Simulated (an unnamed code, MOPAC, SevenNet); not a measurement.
## Zone-centre TO phonon frequency of CsCl-type CsI: levels of theory against measurement

Reference value: 64 ± 2 cm⁻¹ (measured, temperature not stated, no zero-point or thermal correction; as tabulated in Nardelli et al. (1994), arXiv:cond-mat/9408044).

Q: Put these levels in order of the zone-centre TO phonon frequency that they give for CsCl-type CsI, smallest first: LDA (unnamed code), PBE (unnamed code), PM7 semi-empirical Hartree-Fock (MOPAC) (MOPAC), SevenNet-0 (SevenNet), r²SCAN (unnamed code).

A: SevenNet-0 (30 cm⁻¹), PBE (47 cm⁻¹), r²SCAN (57 cm⁻¹), LDA (68 cm⁻¹), PM7 semi-empirical Hartree-Fock (MOPAC) (84 cm⁻¹)

Unless a cell is named, each level is at its own relaxed cell (PM7 semi-empirical Hartree-Fock (MOPAC) 53.41, SevenNet-0 51.83, LDA 42.64, PBE 50.79, r²SCAN 49.01 Å³/atom).

Differences against the reference: PM7 semi-empirical Hartree-Fock (MOPAC) +31 %, SevenNet-0 -53 %, LDA +6.2 %, PBE -27 %, r²SCAN -10.9 %.

The measured value isn't corrected to a static lattice, so vibrations enter the comparison.  PM7 semi-empirical Hartree-Fock (MOPAC): the method was fitted mainly to molecules, and its phonons of the cubic cell have imaginary frequencies away from the zone centre (down to 18i cm⁻¹), so the structure is held by symmetry at this level. PM7 semi-empirical Hartree-Fock (MOPAC): the run uses a supercell at the zone centre in place of a k mesh. Each level is taken at its own relaxed cell. Cutoffs differ between the levels. The unnamed code's density-functional and Hartree–Fock values are scalar-relativistic unless marked +SOC, with PAW data made under PBE.

Machine-learned potentials (SevenNet-0) are trained on DFT data, which may include these solids.

Differences are worked out from the printed values.
